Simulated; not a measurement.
**Property card for CoSi2**

CoSi$_{2}$:
```yaml
crystal:
  lattice:
    - [0.00000, 2.63682, 2.63682]
    - [2.63682, 0.00000, 2.63682]
    - [2.63682, 2.63682, 0.00000]
  atoms:
    - { symbol: Co, position: [0.00000, 0.00000, 0.00000] }
    - { symbol: Si, position: [0.75000, 0.75000, 0.75000] }
    - { symbol: Si, position: [0.25000, 0.25000, 0.25000] }
```

Space group Fm-3m (No. 225), fluorite or antifluorite type; conventional cell a = b = c = 5.2736 Å, α = β = γ = 90.00°.

Method: LDA in a plane-wave PAW code. The cell and atoms are relaxed at this level. Other levels are named where they apply.

Cell and energy:

| Item | Result |
|---|---|
| Volume per atom | 12.22 Å³ |
| Density | 5.21 g/cm³ |
| Formation energy from the elements (no fitted shifts) | -0.62 eV/atom |

Electronic structure:

| Quantity | Value |
|---|---|
| Electronic character | metallic (no gap) |
| Density of states at the Fermi level | 0.33 states/eV per atom (mean over ±0.08 eV) |

Mechanics:

| Property | Value |
|---|---|
| Bulk modulus (Birch–Murnaghan fit) | 203 GPa |
| Pressure derivative B′ | 4.5 |
| Elastic constants (relaxed ions, GPa) | C11 = 276, C12 = 167, C44 = 100 |
| Mechanical stability | stable (all eigenvalues of C positive) |
| Hill bulk and shear moduli | 204 and 78.3 GPa |
| Young's modulus | 208 GPa |
| Poisson's ratio | 0.33 |
| Debye temperature from the elastic constants | 562 K |

Phonons:

| Property | Result |
|---|---|
| Highest zone-centre frequency | 348 cm⁻¹ |
| Zone-centre stability | no imaginary mode at Γ |
| Dynamical stability on the path | stable (no imaginary branch) |
| Zero-point energy | 54.7 meV/atom |
| Vibrational entropy at 300 K | 20.1 J/(K·mol of atoms) |

Measured values beside these (the calculation is for a static lattice, so differences also hold thermal and zero-point effects unless the basis says static lattice):

```tsv
quantity	measured	LDA	basis and source
a (Å)	5.365	5.274	room temperature; as given in Ganesh Hegde, R. Chris Bowen, Applied Physics Letters (2014), arXiv:1405.1317
ΔH_f (eV/atom)	-0.36	-0.62	room temperature; 298 K; as given in Amanda Wang, Ryan Kingsbury, Matthew McDermott et al., Scientific Reports (2021), doi:10.1038/s41598-021-94550-5
```

The cell was relaxed with LDA under the symmetry of its start. The run is not spin-polarised. As this level gives no gap, shear constants depend on the k-mesh and smearing (Fermi–Dirac, 0.1 eV here). As this level gives no gap, phonon frequencies hold no LO–TO term and depend on the k-mesh and smearing (Fermi–Dirac, 0.1 eV here). The references are the lowest solids computed at this level, not always the standard phases.

Potentials: the later of the program's two PAW sets.
